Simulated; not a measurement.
# SiNH₂ (quartet): correlated methods under varied settings at distance Si1–N2 = 1.672 Å, part 2 of 2

Gaussian basis; the settings change from run to run. The steps go on from the part before.

## (8) CCSD on ROHF/cc-pVDZ

Contents of in.yaml:

```yaml
crystal:
  periodic: [false, false, false]
  atoms:
    - {symbol: Si, position_ang: [0.000000, 0.000000, 0.499721]}
    - {symbol: N, position_ang: [0.000000, 0.000000, -1.172279]}
    - {symbol: H, position_ang: [0.000000, 1.301958, 1.183026]}
    - {symbol: H, position_ang: [0.000000, -1.301958, 1.183026]}
basis:
  gaussian: {orbitals: cc-pVDZ, point_charges: [{charge: -0.50, position_ang: [3.188, 0.218, 0.069]}]}
magnetization: {spin_polarized: false, initial_magnetization: 3}
correlation: {method: ccsd, electrons: valence, diis_vectors: 1}
scf: {lower_state_search: off}
```

Command:

```bash
$ dft run in.yaml --threads 1 --pin off --events-out ev --progress --plain --max-ram 2393MiB
```

Standard output:

```text
Functional definition: HF
  name "HF"
  cite "Fock, Z. Phys. 61, 126 (1930) doi:10.1007/BF01340294"
  parent pbe
  exchange = exact_x
  correlation = 0
these checks for a lower state are left out or cut short: stability, starts, cluster_reference, orbital_swaps, neighbouring_geometries, increment
405 factors; integrals over basis functions are off by at most 1.1e-3 eV
mean field evaluation 1: about -9369.9112 eV, gradient 1.3e1 eV
mean field evaluation 2: about -9369.9146 eV, gradient 1.3e1 eV
mean field evaluation 4: about -9371.3497 eV, gradient 2.3e0 eV
mean field evaluation 8: about -9371.3736 eV, gradient 6.0e-3 eV
mean field -9371.37355083 eV, -344.3916258477 hartree, gradient 3.0e-6 eV, S^2 3.750000; 0 other end points of the search recorded, 0 dependent functions left out
6 core orbitals not correlated: weight in the atoms' cores, before any rotation towards them, 1.000 or more for the frozen orbitals, at most 0.000 for the correlated occupied ones
reference -9371.37355083 eV, -344.3916258477 hartree; 7, 4 occupied and 29, 32 virtual orbitals, 405 factors
second order -4.91149063 eV of doubles, -0.14261680 eV of singles
cycle   1  -5.79184634 eV  change   -7.4e-1 eV  update   6.2e-2
cycle   2  -6.03991202 eV  change   -2.5e-1 eV  update   2.4e-2
cycle   3  -6.06240701 eV  change   -2.2e-2 eV  update   1.1e-2
cycle   4  -6.06718442 eV  change   -4.8e-3 eV  update   5.7e-3
cycle   5  -6.06622820 eV  change    9.6e-4 eV  update   3.3e-3
cycle   6  -6.06641445 eV  change   -1.9e-4 eV  update   1.5e-3
cycle   7  -6.06566957 eV  change    7.4e-4 eV  update   8.6e-4
cycle   8  -6.06574514 eV  change   -7.6e-5 eV  update   5.3e-4
cycle   9  -6.06564030 eV  change    1.0e-4 eV  update   3.4e-4
cycle  10  -6.06575714 eV  change   -1.2e-4 eV  update   2.3e-4
cycle  11  -6.06576163 eV  change   -4.5e-6 eV  update   1.6e-4
cycle  12  -6.06581802 eV  change   -5.6e-5 eV  update   1.3e-4
cycle  13  -6.06582096 eV  change   -2.9e-6 eV  update   1.0e-4
cycle  14  -6.06584842 eV  change   -2.7e-5 eV  update   8.2e-5
cycle  15  -6.06584384 eV  change    4.6e-6 eV  update   6.3e-5
cycle  16  -6.06585481 eV  change   -1.1e-5 eV  update   4.8e-5
cycle  17  -6.06584817 eV  change    6.6e-6 eV  update   3.5e-5
cycle  18  -6.06585195 eV  change   -3.8e-6 eV  update   2.6e-5
cycle  19  -6.06584807 eV  change    3.9e-6 eV  update   1.9e-5
cycle  20  -6.06584977 eV  change   -1.7e-6 eV  update   1.5e-5
cycle  21  -6.06584808 eV  change    1.7e-6 eV  update   1.2e-5
Total energy: -9377.43939891 eV, -344.6145416532 hartree
Checks for a lower state left out: stability, starts, cluster_reference, orbital_swaps, neighbouring_geometries, increment
```

Wall time 0.72 s (1 thread of Intel Xeon 6975P-C, shared host).

From the report: correlation -6.0658 eV; T1 0.023; largest double amplitude 0.05.

## (9) CCSD on UHF/cc-pVDZ

Contents of in.yaml:

```yaml
crystal:
  periodic: [false, false, false]
  atoms:
    - {symbol: Si, position_ang: [0.000000, 0.000000, 0.499721]}
    - {symbol: N, position_ang: [0.000000, 0.000000, -1.172279]}
    - {symbol: H, position_ang: [0.000000, 1.301958, 1.183026]}
    - {symbol: H, position_ang: [0.000000, -1.301958, 1.183026]}
basis:
  gaussian: {orbitals: cc-pVDZ}
magnetization: {spin_polarized: true, initial_magnetization: 3}
correlation: {method: ccsd, electrons: all}
```

Same command.

Standard output:

```text
Functional definition: HF
  name "HF"
  cite "Fock, Z. Phys. 61, 126 (1930) doi:10.1007/BF01340294"
  parent pbe
  exchange = exact_x
  correlation = 0
405 factors; integrals over basis functions are off by at most 1.1e-3 eV
mean field evaluation 1: about -9370.2539 eV, gradient 1.1e1 eV
mean field evaluation 2: about -9370.2573 eV, gradient 1.1e1 eV
mean field evaluation 4: about -9371.4426 eV, gradient 1.5e0 eV
mean field evaluation 8: about -9371.4791 eV, gradient 1.8e-3 eV
mean field evaluation 16: about -9371.4735 eV, gradient 2.7e-1 eV
mean field evaluation 32: about -9369.9703 eV, gradient 4.0e-2 eV
mean field evaluation 64: about -9369.5695 eV, gradient 8.2e-1 eV
mean field evaluation 96: about -9368.0033 eV, gradient 4.5e-2 eV
mean field -9371.47907196 eV, -344.3955036779 hartree, gradient 2.5e-6 eV, S^2 3.775389; 5 other end points of the search recorded, 0 dependent functions left out
determinant -9371.47907196 eV, -344.3955036779 hartree, with singles and doubles -9377.56405035 eV, -344.6191225091 hartree
determinant -9369.97031566 eV, -344.3400579065 hartree, with singles and doubles -9376.22608777 eV, -344.5699532912 hartree
determinant -9369.58511197 eV, -344.3259019320 hartree, with singles and doubles -9375.69200321 eV, -344.5503260458 hartree
determinant -9368.00368826 eV, -344.2677856826 hartree, with singles and doubles -9374.43760106 eV, -344.5042276169 hartree
reference -9371.47907196 eV, -344.3955036779 hartree; 13, 10 occupied and 29, 32 virtual orbitals, 405 factors
second order -5.07359783 eV of doubles, -0.00000000 eV of singles
cycle   1  -6.08502388 eV  change   -4.5e-5 eV  update   7.2e-4
cycle   2  -6.08524953 eV  change   -2.3e-4 eV  update   5.0e-4
cycle   3  -6.08524717 eV  change    2.4e-6 eV  update   2.0e-4
cycle   4  -6.08524105 eV  change    6.1e-6 eV  update   8.0e-5
cycle   5  -6.08533566 eV  change   -9.5e-5 eV  update   2.4e-5
cycle   6  -6.08538303 eV  change   -4.7e-5 eV  update   9.0e-6
cycle   7  -6.08538259 eV  change    4.4e-7 eV  update   3.0e-6
Total energy: -9377.56445455 eV, -344.6191373631 hartree
```

Wall time 2.9 s (1 thread of Intel Xeon 6975P-C, shared host).

From the report: ⟨S²⟩ of the determinant 3.775 (pure quartet: 3.75); correlation -6.0854 eV; T1 0.011; largest double amplitude 0.05.

## (10) CCSD(T) on UHF/6-31G*

Changes to in.yaml since step 9:

```diff
@@ -8,4 +8,6 @@
 basis:
-  gaussian: {orbitals: cc-pVDZ}
+  gaussian: {orbitals: "6-31G*"}
 magnetization: {spin_polarized: true, initial_magnetization: 3}
-correlation: {method: ccsd, electrons: all}
+correlation: {method: ccsd_t, electrons: outside_noble_gas}
+accuracy: high
+output: {forces: true}
```

The command is unchanged.

Standard output:

```text
Functional definition: HF
  name "HF"
  cite "Fock, Z. Phys. 61, 126 (1930) doi:10.1007/BF01340294"
  parent pbe
  exchange = exact_x
  correlation = 0
750 factors; integrals over basis functions are off by at most 3.3e-9 eV
mean field evaluation 1: about -9369.6401 eV, gradient 1.1e1 eV
mean field evaluation 2: about -9369.6857 eV, gradient 1.1e1 eV
mean field evaluation 4: about -9370.9455 eV, gradient 1.6e0 eV
mean field evaluation 8: about -9370.9905 eV, gradient 2.1e-3 eV
mean field evaluation 16: about -9369.6385 eV, gradient 1.1e1 eV
mean field evaluation 32: about -9368.4652 eV, gradient 8.7e0 eV
mean field evaluation 64: about -9369.3017 eV, gradient 2.5e0 eV
mean field evaluation 96: about -9360.8948 eV, gradient 6.0e0 eV
mean field -9370.99047912 eV, -344.3775482220 hartree, gradient 2.1e-8 eV, S^2 3.774805; 4 other end points of the search recorded, 0 dependent functions left out
determinant -9370.99047912 eV, -344.3775482220 hartree, with singles and doubles -9376.32134958 eV, -344.5734540980 hartree
determinant -9369.42433582 eV, -344.3199935174 hartree, with singles and doubles -9374.91308252 eV, -344.5217012382 hartree
determinant -9369.08657728 eV, -344.3075811201 hartree, with singles and doubles -9374.43219682 eV, -344.5040290148 hartree
6 core orbitals not correlated: weight in the atoms' cores, before any rotation towards them, 1.000 or more for the frozen orbitals, at most 0.000 for the correlated occupied ones
reference -9370.99047912 eV, -344.3775482220 hartree; 7, 4 occupied and 25, 28 virtual orbitals, 750 factors
second order -4.37996710 eV of doubles, -0.00000000 eV of singles
cycle   1  -5.33088140 eV  change   -1.1e-5 eV  update   6.5e-4
cycle   2  -5.33104442 eV  change   -1.6e-4 eV  update   4.5e-4
cycle   3  -5.33101942 eV  change    2.5e-5 eV  update   1.6e-4
cycle   4  -5.33102957 eV  change   -1.0e-5 eV  update   7.0e-5
cycle   5  -5.33110759 eV  change   -7.8e-5 eV  update   2.1e-5
cycle   6  -5.33114594 eV  change   -3.8e-5 eV  update   8.1e-6
cycle   7  -5.33114743 eV  change   -1.5e-6 eV  update   3.0e-6
cycle   8  -5.33114538 eV  change    2.0e-6 eV  update   1.4e-6
cycle   9  -5.33114480 eV  change    5.8e-7 eV  update   5.7e-7
cycle  10  -5.33114515 eV  change   -3.5e-7 eV  update   2.5e-7
cycle  11  -5.33114514 eV  change    1.8e-9 eV  update   9.1e-8
cycle  12  -5.33114507 eV  change    7.0e-8 eV  update   4.0e-8
cycle  13  -5.33114506 eV  change    1.9e-8 eV  update   2.2e-8
cycle  14  -5.33114501 eV  change    4.9e-8 eV  update   6.3e-8
cycle  15  -5.33114497 eV  change    4.0e-8 eV  update   2.6e-8
cycle  16  -5.33114496 eV  change    4.5e-9 eV  update   8.9e-9
cycle  17  -5.33114496 eV  change   -2.9e-9 eV  update   3.9e-9
cycle  18  -5.33114497 eV  change   -2.4e-9 eV  update   1.5e-9
cycle  19  -5.33114497 eV  change  -8.0e-10 eV  update  6.3e-10
perturbative correction -0.10953907 eV, -0.0040254864 hartree
the calculation of the forces begins
Total energy: -9376.43116315 eV, -344.5774896724 hartree
Atom 0 at     0.000000     0.000000     0.499721 Å, force    -0.000000     0.000000     5.313277 eV/Å
Atom 1 at     0.000000     0.000000    -1.172279 Å, force     0.000000    -0.000000    -5.582713 eV/Å
Atom 2 at     0.000000     1.301958     1.183026 Å, force     0.000000     0.133249     0.134718 eV/Å
Atom 3 at     0.000000    -1.301958     1.183026 Å, force     0.000000    -0.133249     0.134718 eV/Å
Dipole moment:    -0.000000    -0.000000     0.280486 e Å
```

It took 4 s on 1 thread of Intel Xeon 6975P-C, shared host.

From the report: ⟨S²⟩ of the determinant 3.775 (pure quartet: 3.75); correlation -5.4407 eV; T1 0.015; largest double amplitude 0.04.

## (11) The runs in one table

Where basis and cores are those of an earlier UCCSDT(Q)/cc-pVDZ run (-9377.4953 eV), and the state is the same kind, the miss against it is given.

```csv
level,correlated,functions,energy (eV),from UCCSDT(Q) (meV),time
HF/cc-pVDZ,,42,-9371.2338,6261.6,0.21 s
MP2 on ROHF/cc-pVDZ,all,42,-9376.5711,,1.1 s
"CASSCF(9,7)/cc-pVDZ (excited root 1 of an average)",,42,-9369.9896,,1 s
BCCD/6-31G (on PBE0 orbitals),valence,26,-9372.3192,,0.6 s
CISD/cc-pVDZ (relativity set),valence,42,-9392.4622,,3.6 s
CCSD(T) on UHF/cc-pVDZ (relativity set),outside noble gas,42,-9392.9733,,1.9 s
CCSD on ROHF/cc-pVDZ (beside a point charge),valence,42,-9377.4394,,0.72 s
CCSD on UHF/cc-pVDZ,all,42,-9377.5645,,2.9 s
CCSD(T) on UHF/6-31G*,outside noble gas,38,-9376.4312,,4 s
```

## (12) What came out

The summary covers parts 1 to 2.

```
quantity                       value
    runs                           9
quickest          HF/cc-pVDZ, 0.21 s
 slowest  CCSD(T) on UHF/6-31G*, 4 s
```

In words: Total energies in different bases, with other cores or another treatment of relativity can't be set against each other. CCSD(T) on UHF/6-31G* took 19 times as long as HF/cc-pVDZ; the jobs differ in more than the method. Hartree-Fock, CASSCF and CASCI lack dynamic correlation by design.
